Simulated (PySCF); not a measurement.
# AlH3Cl− (SMILES [H][Al-]([H])([H])[Cl]) at B2PLYP/STO-3G

Aim: the vertical singlet–triplet gap of AlH3Cl− at B2PLYP/STO-3G, from 2 runs. Input form: a Python script.

The results are computed with PySCF 2.14.0.

11 further runs of the same task are left out: 2 that didn't finish, 9 set aside as unsound or not needed.

## Step 1: The system as given

The species is AlH3Cl− (5 atoms), meant as a singlet with charge -1. As SMILES, `[H][Al-]([H])([H])[Cl]`. The shape comes from GFN2-xTB, which is rough for such elements, and wasn't checked as a minimum.

Bond lengths: Al1–Cl2 2.096 Å, Al1–H3 1.609 Å, Al1–H4 1.608 Å, Al1–H5 1.609 Å. Angles: Cl2–Al1–H3 107.0°, Cl2–Al1–H4 107.2°, Cl2–Al1–H5 107.4°, H3–Al1–H4 111.6°, H3–Al1–H5 111.7°, H4–Al1–H5 111.8°.

## Step 2: The energy at B2PLYP/STO-3G

Contents of job.py:

```python
from pyscf import gto, dft, mp

mol = gto.Mole()
mol.atom = '''
Al    -0.002450     0.000420    -0.134210
Cl     0.013850    -0.018360     1.961810
H      1.532100     0.011680    -0.616990
H     -0.775390     1.334390    -0.590440
H     -0.768110    -1.328130    -0.620160
'''
mol.max_memory = 1860
mol.charge = -1
mol.spin = 0
mol.verbose = 4
mol.basis = 'sto-3g'
mol.build()

ks = dft.RKS(mol, xc='0.53*HF + 0.47*B88, 0.73*LYP')
ks.grids.level = 5
ks.conv_tol = 1e-10
ks.kernel()
if not ks.converged:
    ks = ks.newton().run(ks.mo_coeff, ks.mo_occ)

pt = mp.MP2(ks, frozen=10).run()
e_final = ks.e_tot + 0.27 * pt.e_corr
print('PT2 part  %.8f' % (0.27 * pt.e_corr))
print('E = %.10f Eh' % e_final)
```

Started as:

```sh
$ OMP_NUM_THREADS=1 python job.py
```

The program printed:

```text
PySCF version 2.14.0

[INPUT] num. atoms = 5
[INPUT] num. electrons = 34
[INPUT] charge = -1
[INPUT] spin (= nelec alpha-beta = 2S) = 0
[INPUT] symmetry False subgroup None
[INPUT] Mole.unit = angstrom
[INPUT] Symbol           X                Y                Z      unit          X                Y                Z       unit  Magmom
[INPUT]  1 Al    -0.002450000000   0.000420000000  -0.134210000000 AA   -0.004629829005   0.000793684972  -0.253620143178 Bohr   0.0
[INPUT]  2 Cl     0.013850000000  -0.018360000000   1.961810000000 AA    0.026172706825  -0.034695371647   3.707283608433 Bohr   0.0
[INPUT]  3 H      1.532100000000   0.011680000000  -0.616990000000 AA    2.895249395446   0.022072001135  -1.165942121595 Bohr   0.0
[INPUT]  4 H     -0.775390000000   1.334390000000  -0.590440000000 AA   -1.465274739727   2.521631643358  -1.115769892988 Bohr   0.0
[INPUT]  5 H     -0.768110000000  -1.328130000000  -0.620160000000 AA   -1.451517533540  -2.509801957819  -1.171932553410 Bohr   0.0

nuclear repulsion = 78.2294551905008
number of shells = 13
number of NR pGTOs = 63
number of NR cGTOs = 21
basis = sto-3g
ecp = {}

******** <class 'pyscf.dft.rks.RKS'> ********
method = RKS
initial guess = minao
damping factor = 0
level_shift factor = 0
DIIS = <class 'pyscf.scf.diis.CDIIS'>
diis_start_cycle = 1
diis_space = 8
diis_damp = 0
SCF conv_tol = 1e-10
SCF conv_tol_grad = None
SCF max_cycles = 50
direct_scf = True
direct_scf_tol = 1e-13
XC library pyscf.dft.libxc version 7.0.0
    S. Lehtola, C. Steigemann, M. J.T. Oliveira, and M. A.L. Marques.,  SoftwareX 7, 1–5 (2018)
XC functionals = 0.53*HF + 0.47*B88, 0.73*LYP
    A. D. Becke.,  Phys. Rev. A 38, 3098 (1988)
    C. Lee, W. Yang, and R. G. Parr.,  Phys. Rev. B 37, 785 (1988)
    B. Miehlich, A. Savin, H. Stoll, and H. Preuss.,  Chem. Phys. Lett. 157, 200 (1989)
radial grids:
    Treutler-Ahlrichs [JCP 102, 346 (1995); DOI:10.1063/1.469408] (M4) radial grids

becke partition: Becke, JCP 88, 2547 (1988); DOI:10.1063/1.454033
pruning grids: <function nwchem_prune>
grids dens level: 5
symmetrized grids: False
atomic radii adjust function: <function treutler_atomic_radii_adjust>
small_rho_cutoff = 0
Set gradient conv threshold to 1e-05
Initial guess from minao.
tot grids = 156720
init E= -695.517380304346
  HOMO = -0.315585873152095  LUMO = 0.207325887202816  gap/eV = 14.22915
cycle= 1 E= -696.146532153867  delta_E= -0.629  |g|= 0.143  |ddm|= 2.08
  HOMO = 0.00488786367947304  LUMO = 0.613583353792278  gap/eV = 16.56345
cycle= 2 E= -696.156829449973  delta_E= -0.0103  |g|= 0.0413  |ddm|= 0.38
  HOMO = 0.00325782862503249  LUMO = 0.628469127986531  gap/eV = 17.01287
cycle= 3 E= -696.157406447442  delta_E= -0.000577  |g|= 0.00571  |ddm|= 0.0712
  HOMO = 0.00272321606624384  LUMO = 0.627897137433836  gap/eV = 17.01185
cycle= 4 E= -696.157422910716  delta_E= -1.65e-05  |g|= 0.000431  |ddm|= 0.0126
  HOMO = 0.00270886803299612  LUMO = 0.627961073166297  gap/eV = 17.01398
cycle= 5 E= -696.157423038822  delta_E= -1.28e-07  |g|= 6.52e-06  |ddm|= 0.00133
  HOMO = 0.00270882669365409  LUMO = 0.627958102711185  gap/eV = 17.01390
cycle= 6 E= -696.157423038848  delta_E= -2.58e-11  |g|= 5.92e-07  |ddm|= 1.76e-05
  HOMO = 0.00270890775634163  LUMO = 0.627958449715661  gap/eV = 17.01391
Extra cycle  E= -696.157423038848  delta_E= -6.82e-13  |g|= 1.57e-07  |ddm|= 1.69e-06
converged SCF energy = -696.157423038848

******** <class 'pyscf.mp.mp2.RMP2'> ********
nocc = 7, nmo = 11
frozen orbitals 10
E(RMP2) = -696.204931007278  E_corr = -0.0475079684292491
E(SCS-RMP2) = -696.213061891914  E_corr = -0.0556388530657312
E_corr(same-spin) = -0.00158158736465497
E_corr(oppo-spin) = -0.0459263810645941
PT2 part  -0.01282715
E = -696.1702501903 Eh
```

It took 4.2 s on 1 thread of Intel Xeon Platinum 8259CL at 2.50GHz (Skylake/Cascade Lake), shared host; peak memory 0.21 GiB.

## Step 3: The triplet, same level

Contents of input.xyz:

```xyz
5
AlClH3
Al    -0.002450     0.000420    -0.134210
Cl     0.013850    -0.018360     1.961810
H      1.532100     0.011680    -0.616990
H     -0.775390     1.334390    -0.590440
H     -0.768110    -1.328130    -0.620160
```

Contents of input.py:

```python
from pyscf import gto, dft, mp

molecule = gto.Mole()
molecule.atom = 'input.xyz'
molecule.verbose = 4
molecule.charge = -1
molecule.max_memory = 1860
molecule.spin = 2
molecule.basis = 'sto-3g'
molecule.build()

myscf = dft.UKS(molecule, xc='0.53*HF + 0.47*B88, 0.73*LYP')
myscf.conv_tol = 1e-10
myscf.grids.level = 5
myscf.kernel()
if not myscf.converged:
    myscf = myscf.newton().run(myscf.mo_coeff, myscf.mo_occ)

pt = mp.MP2(myscf, frozen=10).run()
e_tot = myscf.e_tot + 0.27 * pt.e_corr
print('PT2 part  %.8f' % (0.27 * pt.e_corr))
print(f'total energy: {e_tot:.8f} hartree')
```

Started as:

```sh
$ OMP_NUM_THREADS=1 python input.py
```

The program printed:

```text
PySCF version 2.14.0

[INPUT] num. atoms = 5
[INPUT] num. electrons = 34
[INPUT] charge = -1
[INPUT] spin (= nelec alpha-beta = 2S) = 2
[INPUT] symmetry False subgroup None
[INPUT] Mole.unit = angstrom
[INPUT] Symbol           X                Y                Z      unit          X                Y                Z       unit  Magmom
[INPUT]  1 Al    -0.002450000000   0.000420000000  -0.134210000000 AA   -0.004629829005   0.000793684972  -0.253620143178 Bohr   0.0
[INPUT]  2 Cl     0.013850000000  -0.018360000000   1.961810000000 AA    0.026172706825  -0.034695371647   3.707283608433 Bohr   0.0
[INPUT]  3 H      1.532100000000   0.011680000000  -0.616990000000 AA    2.895249395446   0.022072001135  -1.165942121595 Bohr   0.0
[INPUT]  4 H     -0.775390000000   1.334390000000  -0.590440000000 AA   -1.465274739727   2.521631643358  -1.115769892988 Bohr   0.0
[INPUT]  5 H     -0.768110000000  -1.328130000000  -0.620160000000 AA   -1.451517533540  -2.509801957819  -1.171932553410 Bohr   0.0

nuclear repulsion = 78.2294551905008
number of shells = 13
number of NR pGTOs = 63
number of NR cGTOs = 21
basis = sto-3g
ecp = {}

[... 35 lines left out ...]
[... the frontier-level lines of each cycle are left out ...]
[... 7 lines left out ...]
[... 11 lines left out ...]
[... 11 lines left out ...]
[... 11 lines left out ...]
[... 11 lines left out ...]
[... 11 lines left out ...]
[... 3 lines left out ...]


cycle= 13 E= -695.726505777351  delta_E= -7.97e-08  |g|= 2.19e-05  |ddm|= 0.00213


cycle= 14 E= -695.726505781061  delta_E= -3.71e-09  |g|= 6.28e-06  |ddm|= 0.000558


cycle= 15 E= -695.726505781255  delta_E= -1.94e-10  |g|= 2.08e-06  |ddm|= 0.000143


cycle= 16 E= -695.726505781279  delta_E= -2.32e-11  |g|= 6.82e-07  |ddm|= 3.61e-05


Extra cycle  E= -695.72650578128  delta_E= -1.93e-12  |g|= 4.56e-07  |ddm|= 6.57e-06
converged SCF energy = -695.72650578128  <S^2> = 2.0032419  2S+1 = 3.0021605

******** <class 'pyscf.mp.ump2.UMP2'> ********
nocc = (np.int64(8), np.int64(6)), nmo = (11, 11)
frozen orbitals 10
E(UMP2) = -695.768601431072  E_corr = -0.0420956497914727
E(SCS-UMP2) = -695.775062909243  E_corr = -0.0485571279623009
E_corr(same-spin) = -0.00225882898553804
E_corr(oppo-spin) = -0.0398368208059346
PT2 part  -0.01136583
total energy: -695.73787161 hartree
```

Wall time 9.6 s (1 thread of Intel Xeon Platinum 8259CL at 2.50GHz (Skylake/Cascade Lake), shared host); peak memory 0.21 GiB.

## Step 4: What came out

At B2PLYP/STO-3G, 10 core orbitals frozen:

| quantity | value |
| --- | --- |
| singlet: total energy | -696.17025 Eh |
| singlet: HOMO energy (SCF part's orbitals) | 0.07 eV |
| singlet: LUMO energy (SCF part's orbitals) | 17.09 eV |
| singlet: HOMO–LUMO gap (to an unbound level, set by the basis) | 17.01 eV |
| triplet: total energy | -695.73787 Eh |
| triplet: HOMO energy (SCF part's orbitals) (highest over α and β) | 11.55 eV |
| triplet: ⟨S²⟩ | 2.003 |
| vertical energy of the triplet above the singlet | 11.766 eV |

**Reading.** At this shape the triplet lies 11.77 eV (271 kcal/mol) above the singlet. For an anion a state so high probably lies above electron detachment. In a minimal basis such a difference can be off by several eV, whatever the method. The HOMO (singlet) lies at positive energy, 0.07 eV; only total energies tell whether the electron is bound. Mulliken charges (triplet) run from -0.66 on Cl2 to +0.46 on Al1; they depend strongly on the basis. The HOMO (triplet) lies at positive energy, 11.55 eV; only total energies tell whether the electron is bound.
